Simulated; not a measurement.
# H₂Cl (doublet): correlated methods under varied settings at distance Cl1–H2 along a hydrogen transfer = 1.279 Å

Aim: run H₂Cl (doublet) at one geometry under a spread of methods and options, and see what each costs and gives.

Program: an electronic-structure code, Gaussian basis. Level of theory: the settings change from run to run. These are calculated values, not measurements.

3 further runs of the same task are left out: 3 that didn't finish.

**1. What is computed**

The geometry derives from fragments relaxed apart (PBE0/def2-TZVP) and kept rigid, so it is no stationary point. A hydrogen atom is moved between rigid fragments.

3 atoms, charge 0, spin multiplicity 2.

Atoms are counted from 1 here; the program's logs count them from 0.

Bond lengths: Cl1–H2 1.279 Å.

**2. CASSCF(1,3)/def2-mTZVP**

Contents of in.yaml:

```yaml
crystal:
  periodic: [false, false, false]
  atoms:
    - {symbol: Cl, position_ang: [0.000000, 0.000000, -1.298267]}
    - {symbol: H, position_ang: [0.000000, 0.000000, -0.019467]}
    - {symbol: H, position_ang: [0.000000, 0.000000, 1.317733]}
basis:
  gaussian: {orbitals: def2-mTZVP}
magnetization: {spin_polarized: false, initial_magnetization: 1}
correlation: {active_space: {window: {electrons: 1, orbitals: 3}, states: [{multiplicity: 2, weights: [1, 0.5, 1]}]}}
output: {forces: true}
```

On the command line:

```bash
dft run in.yaml --threads 1 --pin off --events-out ev --progress --plain --max-ram 2393MiB
```

Log:

```text
Functional definition: HF
  name "HF"
  cite "Fock, Z. Phys. 61, 126 (1930) doi:10.1007/BF01340294"
  parent pbe
  exchange = exact_x
  correlation = 0
399 factors; integrals over basis functions are off by at most 9.8e-8 eV
mean field evaluation 1: about -12531.7646 eV, gradient 1.1e1 eV
mean field evaluation 2: about -12531.7649 eV, gradient 1.1e1 eV
mean field evaluation 4: about -12532.8090 eV, gradient 1.6e0 eV
mean field evaluation 8: about -12532.8299 eV, gradient 2.5e-4 eV
mean field -12532.82991450 eV, -460.5730043006 hartree, gradient 2.1e-6 eV, S^2 0.750000; 0 other end points of the search recorded, 0 dependent functions left out
reference -12532.82991450 eV, -460.5730043006 hartree; 10, 9 occupied and 18, 19 virtual orbitals, 399 factors
state -12532.62165996 eV, -460.5653510875 hartree
state -12520.85633001 eV, -460.1329831868 hartree
state -12518.51804560 eV, -460.0470528193 hartree
the calculation of the forces begins
Total energy: -12524.62714823 eV, -460.2715582001 hartree
Atom 0 at     0.000000     0.000000    -1.298267 Å, force    -0.000000     0.000000    -1.974203 eV/Å
Atom 1 at     0.000000     0.000000    -0.019467 Å, force    -0.000000    -0.000000     2.124806 eV/Å
Atom 2 at     0.000000     0.000000     1.317733 Å, force    -0.000000    -0.000000    -0.150602 eV/Å
Dipole moment:     0.000000    -0.000000     0.447930 e Å
```

Run time: 0.21 s. Hardware: 1 thread of Intel Xeon 6975P-C, shared host.

From the report: 3 determinants; active occupations (of the averaged states) 0.40, 0.40, 0.20.

**3. MP2 on ROHF/def2-mTZVP**

in.yaml: that of step 2 with these lines changed.

```diff
@@ -9,3 +9,2 @@
 magnetization: {spin_polarized: false, initial_magnetization: 1}
-correlation: {active_space: {window: {electrons: 1, orbitals: 3}, states: [{multiplicity: 2, weights: [1, 0.5, 1]}]}}
-output: {forces: true}
+correlation: {method: mp2, electrons: all}
```

The command is unchanged.

Log:

```text
Functional definition: HF
  name "HF"
  cite "Fock, Z. Phys. 61, 126 (1930) doi:10.1007/BF01340294"
  parent pbe
  exchange = exact_x
  correlation = 0
259 factors; integrals over basis functions are off by at most 7.6e-4 eV
mean field evaluation 1: about -12531.7646 eV, gradient 1.1e1 eV
mean field evaluation 2: about -12531.7649 eV, gradient 1.1e1 eV
mean field evaluation 4: about -12532.8090 eV, gradient 1.6e0 eV
mean field evaluation 8: about -12532.8299 eV, gradient 2.5e-4 eV
mean field -12532.82990209 eV, -460.5730038445 hartree, gradient 2.3e-6 eV, S^2 0.750000; 0 other end points of the search recorded, 0 dependent functions left out
mean field evaluation 16: about -12532.8206 eV, gradient 1.6e0 eV
reference -12532.82990209 eV, -460.5730038445 hartree; 10, 9 occupied and 18, 19 virtual orbitals, 259 factors
second order -4.71134958 eV of doubles, -0.01548904 eV of singles
Total energy: -12537.55674071 eV, -460.7467119600 hartree
```

Run time: 0.12 s. Hardware: 1 thread of Intel Xeon 6975P-C, shared host.

**4. CASSCF(7,7)/def2-SVP**

in.yaml: that of step 3 with these lines changed.

```diff
@@ -7,4 +7,5 @@
 basis:
-  gaussian: {orbitals: def2-mTZVP}
+  gaussian: {orbitals: def2-SVP}
 magnetization: {spin_polarized: false, initial_magnetization: 1}
-correlation: {method: mp2, electrons: all}
+correlation: {active_space: {window: {electrons: 7, orbitals: 7}}}
+output: {forces: true}
```

Launched as before.

Log, shortened:

```text
Functional definition: HF
  name "HF"
  cite "Fock, Z. Phys. 61, 126 (1930) doi:10.1007/BF01340294"
  parent pbe
[...]
268 factors; integrals over basis functions are off by at most 1.7e-3 eV
[...]
mean field -12528.77825753 eV, -460.4241086532 hartree, gradient 5.1e-6 eV, S^2 0.750000; 0 other end points of the search recorded, 0 dependent functions left out
reference -12528.77825753 eV, -460.4241086532 hartree; 10, 9 occupied and 18, 19 virtual orbitals, 268 factors
state -12530.09863780 eV, -460.4726317331 hartree
[...]
Total energy: -12530.09863780 eV, -460.4726317331 hartree
Atom 0 at     0.000000     0.000000    -1.298267 Å, force    -0.000000     0.000000    -0.553955 eV/Å
Atom 1 at     0.000000     0.000000    -0.019467 Å, force     0.000000    -0.000000    -0.402588 eV/Å
Atom 2 at     0.000000     0.000000     1.317733 Å, force     0.000000     0.000000     0.956543 eV/Å
Dipole moment:     0.000000     0.000000     0.329377 e Å
```

It took 2.5 s on 1 thread of Intel Xeon 6975P-C, shared host.

From the report: 1,225 determinants; active occupations 1.99, 1.99, 1.98, 1.00, 0.02, 0.01, 0.01.

**5. CCSDT(Q) on UHF/STO-3G**

Contents of in.yaml:

```yaml
crystal:
  periodic: [false, false, false]
  atoms:
    - {symbol: Cl, position_ang: [0.000000, 0.000000, -1.298267]}
    - {symbol: H, position_ang: [0.000000, 0.000000, -0.019467]}
    - {symbol: H, position_ang: [0.000000, 0.000000, 1.317733]}
basis:
  gaussian: {orbitals: STO-3G}
magnetization: {spin_polarized: true, initial_magnetization: 1}
correlation: {method: ccsdt_q, electrons: all}
accuracy: high
output: {forces: true}
```

Same command.

Log, shortened:

```text
Functional definition: HF
  name "HF"
  cite "Fock, Z. Phys. 61, 126 (1930) doi:10.1007/BF01340294"
  parent pbe
[...]
159 factors; integrals over basis functions are off by at most 4.7e-9 eV
[...]
mean field -12397.36726067 eV, -455.5948435924 hartree, gradient 6.7e-9 eV, S^2 0.756401; 0 other end points of the search recorded, 0 dependent functions left out
reference -12397.36726067 eV, -455.5948435924 hartree; 10, 9 occupied and 1, 2 virtual orbitals, 159 factors
second order -0.32936853 eV of doubles, -0.00000000 eV of singles
cycle   1  -0.42968184 eV  change   -1.0e-1 eV  update   2.8e-2
[...]
cycle  14  -0.50209578 eV  change   4.1e-10 eV  update   2.0e-9
perturbative correction 0.00000000 eV, 0.0000000000 hartree
[...]
Total energy: -12397.86935645 eV, -455.6132952720 hartree
Atom 0 at     0.000000     0.000000    -1.298267 Å, force    -0.000000    -0.000000    -3.434745 eV/Å
Atom 1 at     0.000000     0.000000    -0.019467 Å, force     0.000000     0.000000     2.915364 eV/Å
Atom 2 at     0.000000     0.000000     1.317733 Å, force    -0.000000     0.000000     0.519380 eV/Å
Dipole moment:    -0.000000     0.000000     0.395293 e Å
```

Run time: 2.3 s. Hardware: 1 thread of Intel Xeon 6975P-C, shared host.

From the report: ⟨S²⟩ of the determinant 0.756 (pure doublet: 0.75); correlation -0.5021 eV; T1 0.004; largest double amplitude 0.08.

**6. CCSD(T) on UHF/6-31G***

in.yaml: that of step 5 with these lines changed.

```diff
@@ -7,6 +7,5 @@
 basis:
-  gaussian: {orbitals: STO-3G}
+  gaussian: {orbitals: "6-31G*"}
 magnetization: {spin_polarized: true, initial_magnetization: 1}
-correlation: {method: ccsdt_q, electrons: all}
-accuracy: high
-output: {forces: true}
+correlation: {method: ccsd_t, electrons: outside_noble_gas}
+scf: {lower_state_search: off}
```

The command is unchanged.

Log, shortened:

```text
Functional definition: HF
  name "HF"
  cite "Fock, Z. Phys. 61, 126 (1930) doi:10.1007/BF01340294"
  parent pbe
[...]
228 factors; integrals over basis functions are off by at most 9.1e-4 eV
[...]
mean field -12532.09056273 eV, -460.5458336244 hartree, gradient 2.6e-6 eV, S^2 0.755703; 0 other end points of the search recorded, 0 dependent functions left out
5 core orbitals not correlated: weight in the atoms' cores, before any rotation towards them, 1.000 or more for the frozen orbitals, at most 0.000 for the correlated occupied ones
reference -12532.09056273 eV, -460.5458336244 hartree; 5, 4 occupied and 13, 14 virtual orbitals, 228 factors
second order -3.63778130 eV of doubles, -0.00000000 eV of singles
cycle   1  -3.99724219 eV  change   -3.6e-1 eV  update   3.5e-2
[...]
cycle   9  -4.10540251 eV  change    2.3e-6 eV  update   5.1e-6
perturbative correction -0.06596663 eV, -0.0024242289 hartree
Total energy: -12536.26193187 eV, -460.6991286127 hartree
Checks for a lower state left out: stability, starts, cluster_reference, orbital_swaps, neighbouring_geometries, increment
```

Run time: 0.27 s. Hardware: 1 thread of Intel Xeon 6975P-C, shared host.

From the report: ⟨S²⟩ of the determinant 0.756 (pure doublet: 0.75); correlation -4.1714 eV; T1 0.007; largest double amplitude 0.05.

**7. CCSDT(Q)/B on ROHF/def2-SVP**

Contents of in.yaml:

```yaml
crystal:
  periodic: [false, false, false]
  atoms:
    - {symbol: Cl, position_ang: [0.000000, 0.000000, -1.298267]}
    - {symbol: H, position_ang: [0.000000, 0.000000, -0.019467]}
    - {symbol: H, position_ang: [0.000000, 0.000000, 1.317733]}
basis:
  gaussian: {orbitals: def2-SVP}
magnetization: {spin_polarized: false, initial_magnetization: 1}
correlation: {method: ccsdt_q_b, electrons: outside_noble_gas}
```

Same command.

Log, shortened:

```text
Functional definition: HF
  name "HF"
  cite "Fock, Z. Phys. 61, 126 (1930) doi:10.1007/BF01340294"
  parent pbe
[...]
409 factors; integrals over basis functions are off by at most 1.1e-7 eV
[...]
mean field -12528.77826619 eV, -460.4241089714 hartree, gradient 5.1e-6 eV, S^2 0.750000; 0 other end points of the search recorded, 0 dependent functions left out
5 core orbitals not correlated: weight in the atoms' cores, before any rotation towards them, 1.000 or more for the frozen orbitals, at most 0.000 for the correlated occupied ones
reference -12528.77826619 eV, -460.4241089714 hartree; 5, 4 occupied and 18, 19 virtual orbitals, 409 factors
second order -4.04725638 eV of doubles, -0.01618070 eV of singles
cycle   1  -4.42533124 eV  change   -3.6e-1 eV  update   4.1e-2
[...]
cycle  13  -4.61254073 eV  change   -9.1e-7 eV  update   3.4e-7
perturbative correction -0.00600677 eV, -0.0002207446 hartree
Total energy: -12533.39681368 eV, -460.5938374613 hartree
```

Wall time 2.8 s (1 thread of Intel Xeon 6975P-C, shared host).

From the report: correlation -4.6185 eV; T1 0.014; largest double amplitude 0.04.

**8. BCCD(T) on UHF/cc-pVDZ**

Contents of in.yaml:

```yaml
crystal:
  periodic: [false, false, false]
  atoms:
    - {symbol: Cl, position_ang: [0.000000, 0.000000, -1.298267]}
    - {symbol: H, position_ang: [0.000000, 0.000000, -0.019467]}
    - {symbol: H, position_ang: [0.000000, 0.000000, 1.317733]}
basis:
  gaussian: {orbitals: cc-pVDZ}
magnetization: {spin_polarized: true, initial_magnetization: 1}
correlation: {method: bccd_t, electrons: all}
scf: {omitted_lower_state_checks: [cluster_reference]}
output: {forces: true}
```

The command is unchanged.

Log, shortened:

```text
Functional definition: HF
  name "HF"
  cite "Fock, Z. Phys. 61, 126 (1930) doi:10.1007/BF01340294"
  parent pbe
[...]
286 factors; integrals over basis functions are off by at most 1.1e-3 eV
[...]
mean field -12532.93213644 eV, -460.5767608876 hartree, gradient 3.3e-6 eV, S^2 0.755065; 0 other end points of the search recorded, 0 dependent functions left out
reference -12532.93213644 eV, -460.5767608876 hartree; 10, 9 occupied and 18, 19 virtual orbitals, 286 factors
second order -4.25160114 eV of doubles, -0.00000000 eV of singles
cycle   1  -4.58973569 eV  change   -3.4e-1 eV  update   3.4e-2
[...]
cycle  10  -4.69018137 eV  change   -1.1e-6 eV  update   2.5e-6
perturbative correction -0.07654008 eV, -0.0028127961 hartree
[...]
Total energy: -12537.69885789 eV, -460.7519346698 hartree
Atom 0 at     0.000000     0.000000    -1.298267 Å, force     0.000000     0.000000    -1.227859 eV/Å
Atom 1 at     0.000000     0.000000    -0.019467 Å, force    -0.000000    -0.000000     0.709703 eV/Å
Atom 2 at     0.000000     0.000000     1.317733 Å, force     0.000000     0.000000     0.518156 eV/Å
Dipole moment:    -0.000000     0.000000     0.311117 e Å
Checks for a lower state left out: cluster_reference
```

It took 2.8 s on 1 thread of Intel Xeon 6975P-C, shared host.

From the report: ⟨S²⟩ of the determinant 0.755 (pure doublet: 0.75); correlation -4.7667 eV; largest double amplitude 0.04.

**9. CCSDT on UHF/6-31++G****

Contents of in.yaml:

```yaml
crystal:
  periodic: [false, false, false]
  atoms:
    - {symbol: Cl, position_ang: [0.000000, 0.000000, -1.298267]}
    - {symbol: H, position_ang: [0.000000, 0.000000, -0.019467]}
    - {symbol: H, position_ang: [0.000000, 0.000000, 1.317733]}
basis:
  gaussian: {orbitals: "6-31++G**", point_charges: [{charge: 0.50, position_ang: [4.760, -0.427, -0.288]}]}
magnetization: {spin_polarized: true, initial_magnetization: 1}
correlation: {method: ccsdt, electrons: outside_noble_gas}
scf: {lower_state_search: light}
output: {forces: true}
```

Same command.

Log, shortened:

```text
Functional definition: HF
  name "HF"
  cite "Fock, Z. Phys. 61, 126 (1930) doi:10.1007/BF01340294"
  parent pbe
[...]
524 factors; integrals over basis functions are off by at most 2.0e-7 eV
[...]
mean field -12532.32426039 eV, -460.5544218548 hartree, gradient 9.6e-6 eV, S^2 0.755321; 0 other end points of the search recorded, 0 dependent functions left out
5 core orbitals not correlated: weight in the atoms' cores, before any rotation towards them, 1.000 or more for the frozen orbitals, at most 0.000 for the correlated occupied ones
reference -12532.32426039 eV, -460.5544218548 hartree; 5, 4 occupied and 25, 26 virtual orbitals, 524 factors
second order -3.89885753 eV of doubles, -0.00000000 eV of singles
cycle   1  -4.25412990 eV  change   -3.6e-1 eV  update   4.2e-2
[...]
cycle  15  -4.45391543 eV  change    4.3e-7 eV  update   6.3e-7
[...]
Total energy: -12536.77817581 eV, -460.7181002277 hartree
Atom 0 at     0.000000     0.000000    -1.298267 Å, force     0.084833    -0.007610    -0.799999 eV/Å
Atom 1 at     0.000000     0.000000    -0.019467 Å, force    -0.068076     0.006107     0.264780 eV/Å
Atom 2 at     0.000000     0.000000     1.317733 Å, force    -0.010797     0.000969     0.560707 eV/Å
Dipole moment:    -0.030160     0.002706     0.321238 e Å
```

Run time: 22 s. Hardware: 1 thread of Intel Xeon 6975P-C, shared host; peak memory 0.42 GiB.

From the report: ⟨S²⟩ of the determinant 0.755 (pure doublet: 0.75); correlation -4.4539 eV; T1 0.009; largest double amplitude 0.04.

**10. All runs side by side**

```tsv
level	correlated	functions	energy (eV)	time
CASSCF(1,3)/def2-mTZVP (mean of several states)		28	-12524.6271	0.21 s
MP2 on ROHF/def2-mTZVP	all	28	-12537.5567	0.12 s
CASSCF(7,7)/def2-SVP		28	-12530.0986	2.5 s
CCSDT(Q) on UHF/STO-3G	all	11	-12397.8694	2.3 s
CCSD(T) on UHF/6-31G*	outside noble gas	23	-12536.2619	0.27 s
CCSDT(Q)/B on ROHF/def2-SVP	outside noble gas	28	-12533.3968	2.8 s
BCCD(T) on UHF/cc-pVDZ	all	28	-12537.6989	2.8 s
CCSDT on UHF/6-31++G** (beside a point charge)	outside noble gas	35	-12536.7782	22 s
```

**11. What came out**

| quantity | value |
| --- | --- |
| runs | 8 |
| quickest | MP2 on ROHF/def2-mTZVP, 0.12 s |
| slowest | CCSDT on UHF/6-31++G** (beside a point charge), 22 s |

**Reading.** Total energies in different bases, with other cores or another treatment of relativity can't be set against each other. CCSDT on UHF/6-31++G** (beside a point charge) took 180 times as long as MP2 on ROHF/def2-mTZVP; the jobs differ in more than the method.
